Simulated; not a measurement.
System: rutile SnO2. Method: HSE06 (PAW).

Settings: plane-wave cutoff 520 eV, 6×6×8 k mesh (along the axes of the cell as run), scalar-relativistic PAW data made under PBE.

Cell (measured lattice):

Space group P4₂/mnm (No. 136); a = 4.737 Å, b = 4.737 Å, c = 3.186 Å, α = 90.00°, β = 90.00°, γ = 90.00°

```json
[
 {"atom": "Sn", "site": "2a", "symmetry": "m.mm", "x": "0.0000", "y": "0.0000", "z": "0.0000"},
 {"atom": "O", "site": "4f", "symmetry": "m.2m", "x": "0.3060", "y": "0.3060", "z": "0.0000"}
]
```

Give the computed elastic constant C66, Young modulus, elastic constant C11, elastic constant C12, elastic constant C13, elastic constant C33 and elastic constant C44.


- elastic constant C66: 212 GPa
- Young modulus: 265 GPa
- elastic constant C11: 268 GPa
- elastic constant C12: 185 GPa
- elastic constant C13: 163 GPa
- elastic constant C33: 463 GPa
- elastic constant C44: 103 GPa

Measured, for comparison: elastic constant C66 207 GPa, elastic constant C11 262 GPa, elastic constant C12 177 GPa, elastic constant C13 156 GPa, elastic constant C33 450 GPa, elastic constant C44 103 GPa (temperature not stated, not corrected to a static lattice; as tabulated in Oses et al. (2018), arXiv:1811.08464). Computed (rounded) less measured: elastic constant C66 +2 %, elastic constant C11 +2 %, elastic constant C12 +5 %, elastic constant C13 +4 %, elastic constant C33 +3 %, elastic constant C44 0.0 %. A static lattice is as a rule a little smaller and stiffer than an uncorrected measurement, which narrows the difference in the elastic constant C66, elastic constant C11, elastic constant C12, elastic constant C13, elastic constant C33 and would widen misses of the other sign.

Note: the cell isn't this level's own, so it is under some stress, which shifts stiffness and frequencies.

Elastic constants are with the ions relaxed.

Spin–orbit coupling is not included.

The computed numbers hold no vibrational or temperature effects.

It cost about 6 core-hours (a rough figure) of CPU time.
